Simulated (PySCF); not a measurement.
# Acetonitrile, trifluoro- (C2F3N): NMR shifts at several levels of theory

How much do the NMR shifts of Acetonitrile, trifluoro- (C2F3N) (`N#CC(F)(F)F`) depend on the level of theory, and what does each level cost?

Computed with PySCF 2.14.0, with density-fitted response routines of our own, on a single molecule in the gas phase. Atoms are numbered from 0 throughout.

**What was measured.**

From M. E. Harding, PhD thesis, Mainz 2008 (Harding, Lenhart, Auer, Gauss, JCP 2008, 128, 244111), for the gas: ¹⁹F shielding of F3, F4, F5 251.7 ppm.

How close the calculation comes is told below.

### Step 1. The molecule as given

6 atoms, charge 0, multiplicity 1; geometry from: MMFF94s.

Bonds of the start (Å): N0–C1 1.16, C1–C2 1.47, C2–F3 1.36, C2–F4 1.36, C2–F5 1.36.

### Step 2. Geometry optimisation at PBE0-D3(BJ)/def2-SVP

Job settings and geometry (Å):

```
{"job": {"xc": "PBE0", "basis": "def2-SVP", "d3": "d3bj", "grid": 1, "kind": "geom"}, "charge": 0, "multiplicity": 1}
N      2.195186     0.023178     0.023695
C      1.030422     0.010879     0.011122
C     -0.435210    -0.004595    -0.004697
F     -0.911261    -1.009882    -0.780149
F     -0.941876    -0.176824     1.241168
F     -0.937261     1.157245    -0.491139
```

What it wrote:

```text
step   0  E = -429.69775166  max force = 0.048512
step   1  E = -429.68906211  max force = 0.056643
step   2  E = -429.69741032  max force = 0.040177
step   3  E = -429.70093663  max force = 0.010356
step   4  E = -429.70115478  max force = 0.002774
step   5  E = -429.70124194  max force = 0.002239
step   6  E = -429.70126987  max force = 0.001966
step   7  E = -429.70128446  max force = 0.000374
step   8  E = -429.70128477  max force = 0.000080
optimisation converged
```

Wall time 36 s (1 thread, shared host).

Step by step: (the energy doesn't fall at every step)

```
step  energy from step 0 (eV)  largest force component (eV/Å)
   0                   0.0000                          2.4946
   1                   0.2365                          2.9127
   2                   0.0093                          2.0660
   3                  -0.0867                          0.5325
   4                  -0.0926                          0.1426
   5                  -0.0950                          0.1151
   6                  -0.0957                          0.1011
   7                  -0.0961                          0.0192
   8                  -0.0961                          0.0041
```

Distances of close pairs at the start and the end, largest changes first:

```
 bond  before (Å)  after (Å)  change (Å)
C2–F5       1.356      1.323      -0.033
C2–F3       1.356      1.323      -0.032
C2–F4       1.356      1.324      -0.032
C1–C2       1.466      1.486      +0.020
N0–C1       1.165      1.154      -0.011
```

The end geometry stands in the next job.

```
                         at the end point                value
  point group (found at 0.08 Å tolerance)                  C3v
rotational constants (GHz, main isotopes)  5.734, 2.956, 2.955
                        dipole moment (D)                 1.33
```

### Step 3. Nuclear shieldings: KT2/pcSseg-2

Job settings and geometry (Å):

```
{"job": {"kind": "nmr", "xc": "KT2", "basis": "pcSseg-2", "pop": false}, "charge": 0, "multiplicity": 1}
N      0.608333    -1.649415    -1.286853
C      0.285873    -0.776300    -0.605055
C     -0.128736     0.349109     0.272501
F     -1.449190     0.427335     0.315553
F      0.330406     0.160019     1.499440
F      0.353314     1.489241    -0.195595
```

Level: GIAO KT2/pcSseg-2 NMR shielding, non-relativistic, gas phase.

What it wrote:

```text
coarse grid: 6496 points
cycle   1  E = -436.4923878378  dE =  1.104e+00  |g| = 1.182e+00  |ddm| = 1.941e+00
cycle   2  E = -435.4812644782  dE =  1.011e+00  |g| = 2.654e+00  |ddm| = 1.652e+00
cycle   3  E = -436.6359366290  dE = -1.155e+00  |g| = 5.987e-01  |ddm| = 1.387e+00
cycle   4  E = -436.7095843128  dE = -7.365e-02  |g| = 1.522e-01  |ddm| = 3.614e-01
cycle   5  E = -436.7145974623  dE = -5.013e-03  |g| = 3.178e-02  |ddm| = 1.102e-01
cycle   6  E = -436.7148320660  dE = -2.346e-04  |g| = 4.526e-03  |ddm| = 3.572e-02
cycle   7  E = -436.7148359110  dE = -3.845e-06  |g| = 1.830e-03  |ddm| = 3.895e-03
final grid: 68224 points
cycle   8  E = -436.7123420549  dE = -3.220e-04  |g| = 3.424e-02  |ddm| = 1.649e-01
cycle   9  E = -436.7119482659  dE =  3.938e-04  |g| = 6.076e-02  |ddm| = 3.884e-02
cycle  10  E = -436.7124989637  dE = -5.507e-04  |g| = 7.328e-03  |ddm| = 2.616e-02
cycle  11  E = -436.7125108179  dE = -1.185e-05  |g| = 1.333e-03  |ddm| = 3.948e-03
cycle  12  E = -436.7125111361  dE = -3.181e-07  |g| = 2.559e-04  |ddm| = 7.827e-04
cycle  13  E = -436.7125111494  dE = -1.330e-08  |g| = 8.687e-05  |ddm| = 2.711e-04
cycle  14  E = -436.7125111508  dE = -1.415e-09  |g| = 3.144e-05  |ddm| = 5.327e-05
cycle  15  E = -436.7125111509  dE = -1.587e-10  |g| = 6.854e-06  |ddm| = 1.862e-05
converged SCF energy = -436.7125111509

GIAO shielding tensors (ppm)
atom      isotropic    diamagn.    paramagn.     s11        s22        s33       span
  0 N      -25.817     325.474    -351.291   -180.830   -180.780    284.158    464.988
  1 C       76.692     266.083    -189.391    -30.846    -30.836    291.757    322.603
  2 C       64.116     240.526    -176.409     42.913     74.711     74.725     31.812
  3 F      220.638     468.190    -247.552    141.951    199.211    320.751    178.800
  4 F      220.608     468.188    -247.579    141.887    199.102    320.835    178.948
  5 F      220.589     468.192    -247.603    141.921    199.179    320.666    178.745
```

Run time: 36 s. Hardware: 1 thread, shared host.

The references, computed at this level on geometries of the same kind, shield at (ppm): ¹³C TMS 182.3, ¹⁹F CFCl3 136.3, ¹⁵N NH3 260.1. Their shielding less the atom's gives the shift. The references are single molecules in the gas phase, so shifts against H2O, NH3, PH3, H3PO4 or CFCl3 are not on the usual liquid scales and can be off by tens of ppm. Atoms listed in one row are averaged.

```
     atoms              environment  σ (ppm)  δ (ppm)   measured
        C2               CF3 carbon     64.1    118.2          –
        C1           nitrile carbon     76.7    105.6          –
        N0         nitrile nitrogen    -25.8    285.9          –
F3, F4, F5  fluorine of a CF3 group    220.6    -84.3  251.7 (σ)
```

Measured values: gas, 300 K; M. E. Harding, PhD thesis, Mainz 2008 (Harding, Lenhart, Auer, Gauss, JCP 2008, 128, 244111). (σ) marks an absolute shielding.

### Step 4. Shielding tensors: KT3/pcSseg-2

The job, as its differences from that of step 3:

```diff
@@ -1,2 +1,2 @@
-{"job": {"kind": "nmr", "xc": "KT2", "basis": "pcSseg-2", "pop": false}, "charge": 0, "multiplicity": 1}
+{"job": {"kind": "nmr", "xc": "KT3", "basis": "pcSseg-2", "pop": false}, "charge": 0, "multiplicity": 1}
 N      0.608333    -1.649415    -1.286853
```

Level: GIAO KT3/pcSseg-2 NMR shielding, non-relativistic, gas phase.

What it wrote:

```text
coarse grid: 6496 points
cycle   1  E = -435.9484500809  dE =  1.097e+00  |g| = 1.191e+00  |ddm| = 1.874e+00
cycle   2  E = -434.9219945879  dE =  1.026e+00  |g| = 2.667e+00  |ddm| = 1.647e+00
cycle   3  E = -436.0901339376  dE = -1.168e+00  |g| = 6.183e-01  |ddm| = 1.382e+00
cycle   4  E = -436.1691505048  dE = -7.902e-02  |g| = 1.483e-01  |ddm| = 3.750e-01
cycle   5  E = -436.1738352603  dE = -4.685e-03  |g| = 3.262e-02  |ddm| = 1.147e-01
cycle   6  E = -436.1740857997  dE = -2.505e-04  |g| = 4.258e-03  |ddm| = 3.851e-02
cycle   7  E = -436.1740890198  dE = -3.220e-06  |g| = 1.931e-03  |ddm| = 3.682e-03
final grid: 68224 points
cycle   8  E = -436.1701631534  dE = -3.105e-04  |g| = 3.259e-02  |ddm| = 1.423e-01
cycle   9  E = -436.1698244551  dE =  3.387e-04  |g| = 5.615e-02  |ddm| = 3.563e-02
cycle  10  E = -436.1702857402  dE = -4.613e-04  |g| = 1.024e-02  |ddm| = 2.585e-02
cycle  11  E = -436.1703087052  dE = -2.297e-05  |g| = 1.592e-03  |ddm| = 5.214e-03
cycle  12  E = -436.1703091567  dE = -4.515e-07  |g| = 3.862e-04  |ddm| = 1.102e-03
cycle  13  E = -436.1703091844  dE = -2.771e-08  |g| = 9.206e-05  |ddm| = 2.979e-04
cycle  14  E = -436.1703091861  dE = -1.691e-09  |g| = 3.251e-05  |ddm| = 7.810e-05
cycle  15  E = -436.1703091863  dE = -1.594e-10  |g| = 1.218e-05  |ddm| = 1.878e-05
converged SCF energy = -436.1703091863

GIAO shielding tensors (ppm)
atom      isotropic    diamagn.    paramagn.     s11        s22        s33       span
  0 N      -22.931     330.421    -353.352   -177.630   -177.582    286.419    464.049
  1 C       76.516     265.415    -188.899    -30.987    -30.977    291.512    322.498
  2 C       64.814     240.812    -175.998     43.655     75.388     75.400     31.746
  3 F      226.965     469.932    -242.967    148.592    205.607    326.695    178.103
  4 F      226.935     469.930    -242.995    148.530    205.496    326.779    178.249
  5 F      226.917     469.935    -243.017    148.561    205.580    326.611    178.049
```

Wall time 35 s (1 thread, shared host).

Key values: δ C2 116.5, C1 104.8, N0 281.6, F3 -80.0 ppm (means over like atoms).

### Step 5. Nuclear shieldings: B97-D/pcSseg-2

The job, as its differences from that of step 4:

```diff
@@ -1,2 +1,2 @@
-{"job": {"kind": "nmr", "xc": "KT3", "basis": "pcSseg-2", "pop": false}, "charge": 0, "multiplicity": 1}
+{"job": {"kind": "nmr", "xc": "B97-D", "basis": "pcSseg-2", "pop": false}, "charge": 0, "multiplicity": 1}
 N      0.608333    -1.649415    -1.286853
```

Level: GIAO B97-D/pcSseg-2 NMR shielding, non-relativistic, gas phase.

What it wrote:

```text
coarse grid: 6496 points
cycle   1  E = -430.2163310739  dE =  1.059e+00  |g| = 1.106e+00  |ddm| = 1.915e+00
cycle   2  E = -429.2433403883  dE =  9.730e-01  |g| = 2.570e+00  |ddm| = 1.563e+00
cycle   3  E = -430.3354745822  dE = -1.092e+00  |g| = 6.029e-01  |ddm| = 1.332e+00
cycle   4  E = -430.4102295618  dE = -7.475e-02  |g| = 1.206e-01  |ddm| = 3.367e-01
cycle   5  E = -430.4132238818  dE = -2.994e-03  |g| = 2.883e-02  |ddm| = 9.914e-02
cycle   6  E = -430.4134110928  dE = -1.872e-04  |g| = 4.587e-03  |ddm| = 3.316e-02
cycle   7  E = -430.4134151475  dE = -4.055e-06  |g| = 1.720e-03  |ddm| = 3.622e-03
final grid: 68224 points
cycle   8  E = -430.3970914852  dE = -5.844e-05  |g| = 2.584e-02  |ddm| = 7.089e-02
cycle   9  E = -430.3968149123  dE =  2.766e-04  |g| = 4.826e-02  |ddm| = 3.002e-02
cycle  10  E = -430.3971552452  dE = -3.403e-04  |g| = 1.208e-02  |ddm| = 2.313e-02
cycle  11  E = -430.3971868367  dE = -3.159e-05  |g| = 7.038e-04  |ddm| = 5.395e-03
cycle  12  E = -430.3971869104  dE = -7.372e-08  |g| = 2.243e-04  |ddm| = 4.462e-04
cycle  13  E = -430.3971869209  dE = -1.045e-08  |g| = 6.019e-05  |ddm| = 1.639e-04
cycle  14  E = -430.3971869214  dE = -4.961e-10  |g| = 2.950e-05  |ddm| = 3.556e-05
converged SCF energy = -430.3971869214

GIAO shielding tensors (ppm)
atom      isotropic    diamagn.    paramagn.     s11        s22        s33       span
  0 N      -35.629     331.836    -367.465   -196.121   -196.075    285.308    481.429
  1 C       68.732     266.500    -197.768    -42.273    -42.263    290.734    333.007
  2 C       59.364     239.866    -180.502     37.771     70.153     70.167     32.396
  3 F      229.089     469.689    -240.601    151.363    211.989    323.915    172.552
  4 F      229.064     469.687    -240.623    151.309    211.886    323.997    172.688
  5 F      229.047     469.695    -240.648    151.336    211.964    323.839    172.503
```

It took 33 s on 1 thread, shared host.

In short: δ C2 119.7, C1 110.3, N0 293.5, F3 -74.9 ppm (means over like atoms).

### Step 6. Nuclear shieldings: B3LYP/pcSseg-2

The job, as its differences from that of step 5:

```diff
@@ -1,2 +1,2 @@
-{"job": {"kind": "nmr", "xc": "B97-D", "basis": "pcSseg-2", "pop": false}, "charge": 0, "multiplicity": 1}
+{"job": {"kind": "nmr", "xc": "B3LYP", "basis": "pcSseg-2", "pop": false}, "charge": 0, "multiplicity": 1}
 N      0.608333    -1.649415    -1.286853
```

Method: GIAO B3LYP/pcSseg-2 NMR shielding, non-relativistic, gas phase.

What it wrote:

```text
coarse grid: 6496 points
cycle   1  E = -430.4551387911  dE =  1.103e+00  |g| = 1.056e+00  |ddm| = 1.863e+00
cycle   2  E = -429.8796630418  dE =  5.755e-01  |g| = 2.093e+00  |ddm| = 1.314e+00
cycle   3  E = -430.6149061140  dE = -7.352e-01  |g| = 3.859e-01  |ddm| = 1.011e+00
cycle   4  E = -430.6432712951  dE = -2.837e-02  |g| = 9.179e-02  |ddm| = 2.163e-01
cycle   5  E = -430.6449595332  dE = -1.688e-03  |g| = 1.630e-02  |ddm| = 5.475e-02
cycle   6  E = -430.6450085159  dE = -4.898e-05  |g| = 2.177e-03  |ddm| = 1.191e-02
cycle   7  E = -430.6450093840  dE = -8.681e-07  |g| = 4.158e-04  |ddm| = 1.415e-03
final grid: 68224 points
cycle   8  E = -430.6412656900  dE = -4.883e-05  |g| = 3.100e-03  |ddm| = 2.279e-02
cycle   9  E = -430.6412639918  dE =  1.698e-06  |g| = 4.598e-03  |ddm| = 2.944e-03
cycle  10  E = -430.6412669333  dE = -2.941e-06  |g| = 7.242e-04  |ddm| = 1.806e-03
cycle  11  E = -430.6412669780  dE = -4.472e-08  |g| = 5.610e-04  |ddm| = 6.121e-04
cycle  12  E = -430.6412670426  dE = -6.460e-08  |g| = 6.567e-05  |ddm| = 2.700e-04
cycle  13  E = -430.6412670435  dE = -8.563e-10  |g| = 1.563e-05  |ddm| = 5.419e-05
converged SCF energy = -430.6412670435

GIAO shielding tensors (ppm)
atom      isotropic    diamagn.    paramagn.     s11        s22        s33       span
  0 N      -53.126     329.524    -382.651   -222.342   -222.287    285.250    507.592
  1 C       63.986     265.246    -201.259    -51.034    -51.023    294.016    345.050
  2 C       59.245     237.661    -178.415     38.953     69.384     69.398     30.445
  3 F      234.599     468.740    -234.142    154.138    217.059    332.599    178.460
  4 F      234.573     468.738    -234.165    154.085    216.949    332.685    178.599
  5 F      234.559     468.745    -234.186    154.116    217.037    332.523    178.407
```

It took 28 s on 1 thread, shared host.

In short: δ C2 119.9, C1 115.2, N0 311.6, F3 -64.8 ppm (means over like atoms).

### Step 7. NMR shieldings: PBE0/pcSseg-2

The job, as its differences from that of step 6:

```diff
@@ -1,2 +1,2 @@
-{"job": {"kind": "nmr", "xc": "B3LYP", "basis": "pcSseg-2", "pop": false}, "charge": 0, "multiplicity": 1}
+{"job": {"kind": "nmr", "xc": "PBE0", "basis": "pcSseg-2", "pop": false}, "charge": 0, "multiplicity": 1}
 N      0.608333    -1.649415    -1.286853
```

Level: GIAO PBE0/pcSseg-2 NMR shielding, non-relativistic, gas phase.

What it wrote:

```text
coarse grid: 6496 points
cycle   1  E = -430.0307282551  dE =  1.110e+00  |g| = 1.005e+00  |ddm| = 1.876e+00
cycle   2  E = -429.5917393559  dE =  4.390e-01  |g| = 1.872e+00  |ddm| = 1.191e+00
cycle   3  E = -430.1837406133  dE = -5.920e-01  |g| = 3.367e-01  |ddm| = 8.892e-01
cycle   4  E = -430.2054110682  dE = -2.167e-02  |g| = 7.932e-02  |ddm| = 1.878e-01
cycle   5  E = -430.2066664239  dE = -1.255e-03  |g| = 1.432e-02  |ddm| = 4.490e-02
cycle   6  E = -430.2067004259  dE = -3.400e-05  |g| = 1.651e-03  |ddm| = 8.447e-03
cycle   7  E = -430.2067009109  dE = -4.850e-07  |g| = 3.154e-04  |ddm| = 1.067e-03
final grid: 68224 points
cycle   8  E = -430.2051141979  dE = -6.307e-05  |g| = 3.338e-03  |ddm| = 2.776e-02
cycle   9  E = -430.2051136561  dE =  5.418e-07  |g| = 4.116e-03  |ddm| = 4.388e-03
cycle  10  E = -430.2051163643  dE = -2.708e-06  |g| = 5.477e-04  |ddm| = 1.990e-03
cycle  11  E = -430.2051163898  dE = -2.550e-08  |g| = 3.432e-04  |ddm| = 5.341e-04
cycle  12  E = -430.2051164072  dE = -1.734e-08  |g| = 1.950e-04  |ddm| = 2.406e-04
cycle  13  E = -430.2051164146  dE = -7.466e-09  |g| = 1.338e-05  |ddm| = 9.201e-05
cycle  14  E = -430.2051164146  dE = -1.512e-11  |g| = 8.225e-06  |ddm| = 7.895e-06
converged SCF energy = -430.2051164146

GIAO shielding tensors (ppm)
atom      isotropic    diamagn.    paramagn.     s11        s22        s33       span
  0 N      -51.421     330.883    -382.304   -220.037   -219.987    285.761    505.797
  1 C       67.023     265.847    -198.823    -46.731    -46.721    294.522    341.253
  2 C       65.589     239.224    -173.635     45.498     75.628     75.643     30.145
  3 F      239.682     467.944    -228.263    160.814    223.669    334.562    173.748
  4 F      239.654     467.941    -228.287    160.757    223.564    334.641    173.885
  5 F      239.645     467.946    -228.302    160.800    223.649    334.484    173.684
```

Wall time 30 s (1 thread, shared host).

In short: δ C2 118.5, C1 117.1, N0 313.1, F3 -63.9 ppm (means over like atoms).

### Step 8. NMR shieldings: mPW1PW91/pcSseg-2

The job, as its differences from that of step 7:

```diff
@@ -1,2 +1,2 @@
-{"job": {"kind": "nmr", "xc": "PBE0", "basis": "pcSseg-2", "pop": false}, "charge": 0, "multiplicity": 1}
+{"job": {"kind": "nmr", "xc": "mPW1PW91", "basis": "pcSseg-2", "pop": false}, "charge": 0, "multiplicity": 1}
 N      0.608333    -1.649415    -1.286853
```

With the program's defaults for keys left out, this is: GIAO mPW1PW91/pcSseg-2 NMR shielding, non-relativistic, gas phase.

What it wrote:

```text
coarse grid: 6496 points
cycle   1  E = -430.3498919788  dE =  1.115e+00  |g| = 1.028e+00  |ddm| = 1.875e+00
cycle   2  E = -429.8923723975  dE =  4.575e-01  |g| = 1.912e+00  |ddm| = 1.208e+00
cycle   3  E = -430.5089267769  dE = -6.166e-01  |g| = 3.418e-01  |ddm| = 9.109e-01
cycle   4  E = -430.5313029682  dE = -2.238e-02  |g| = 8.084e-02  |ddm| = 1.919e-01
cycle   5  E = -430.5326115323  dE = -1.309e-03  |g| = 1.369e-02  |ddm| = 4.648e-02
cycle   6  E = -430.5326433218  dE = -3.179e-05  |g| = 1.770e-03  |ddm| = 8.818e-03
cycle   7  E = -430.5326438893  dE = -5.675e-07  |g| = 3.339e-04  |ddm| = 1.130e-03
final grid: 68224 points
cycle   8  E = -430.5295021865  dE = -5.480e-05  |g| = 2.066e-03  |ddm| = 2.713e-02
cycle   9  E = -430.5295020041  dE =  1.823e-07  |g| = 2.506e-03  |ddm| = 2.566e-03
cycle  10  E = -430.5295029632  dE = -9.591e-07  |g| = 3.716e-04  |ddm| = 1.180e-03
cycle  11  E = -430.5295029647  dE = -1.503e-09  |g| = 3.191e-04  |ddm| = 3.706e-04
cycle  12  E = -430.5295029827  dE = -1.794e-08  |g| = 1.207e-04  |ddm| = 1.984e-04
cycle  13  E = -430.5295029857  dE = -3.030e-09  |g| = 1.261e-05  |ddm| = 6.848e-05
cycle  14  E = -430.5295029857  dE = -1.796e-11  |g| = 5.886e-06  |ddm| = 6.821e-06
converged SCF energy = -430.5295029857

GIAO shielding tensors (ppm)
atom      isotropic    diamagn.    paramagn.     s11        s22        s33       span
  0 N      -52.423     330.970    -383.392   -221.605   -221.558    285.895    507.499
  1 C       66.610     265.822    -199.212    -47.377    -47.367    294.575    341.953
  2 C       64.906     239.275    -174.369     44.911     74.896     74.911     30.000
  3 F      240.470     468.114    -227.643    161.569    224.493    335.349    173.780
  4 F      240.443     468.111    -227.668    161.511    224.388    335.429    173.918
  5 F      240.434     468.116    -227.683    161.555    224.474    335.272    173.717
```

Wall time 29 s (1 thread, shared host).

This run: δ C2 118.6, C1 116.9, N0 312.9, F3 -63.3 ppm (means over like atoms).

### Step 9. Run by run: NMR shifts

Shifts (ppm), means over like atoms, with basis size and wall time:

```
              run     C2     C1     N0     F3  functions  time
     KT2/pcSseg-2  118.2  105.6  285.9  -84.3        216  36 s
     KT3/pcSseg-2  116.5  104.8  281.6  -80.0        216  35 s
   B97-D/pcSseg-2  119.7  110.3  293.5  -74.9        216  33 s
   B3LYP/pcSseg-2  119.9  115.2  311.6  -64.8        216  28 s
    PBE0/pcSseg-2  118.5  117.1  313.1  -63.9        216  30 s
mPW1PW91/pcSseg-2  118.6  116.9  312.9  -63.3        216  29 s
```

### Step 10. Results

| quantity | value |
| --- | --- |
| point group | C3v |
| rotational constants (main isotopes) | 5.73, 2.96, 2.96 GHz |
| ¹³C shifts against TMS (KT2/pcSseg-2) | 118.2, 105.6 ppm |
| ¹⁵N shifts against NH3 (KT2/pcSseg-2) | 285.9 ppm |
| ¹⁹F shifts against CFCl3 (KT2/pcSseg-2, means over atoms taken as alike) | -84.3 ppm |
| measured, and computed on the same scale | F3 σ 251.7, 220.6 ppm |
| range of the shift of N0 | 281.6 to 313.1 ppm |

**Reading.** Single values in the summary come from the first run of each kind that ended normally (KT2/pcSseg-2), which need not be the best level. Over 8 steps the energy fell by 0.096 eV; of the close pairs, C2–F5 changed most, 1.356 to 1.323 Å. At KT2/pcSseg-2: Shielding is most anisotropic at N0 (span 465 ppm, paramagnetic term -351 ppm). The one measured ¹⁹F shielding is missed by -31.1 ppm (computed less measured, unscaled). Vibration and temperature are missing from the calculation, so part of the miss against the measured shifts is not the functional's. Across the 6 runs the shift of N0 moves most, between 281.6 (KT3/pcSseg-2) and 313.1 ppm (PBE0/pcSseg-2). For the one measured ¹⁹F shielding, mPW1PW91/pcSseg-2 misses least (11.3 ppm, 29 s) and KT2/pcSseg-2 most (31.1 ppm, 36 s); the quickest, B3LYP/pcSseg-2, misses by 17.1 ppm in 28 s. One molecule ranks no method: errors cancel, and vibration and temperature are missing from all runs.
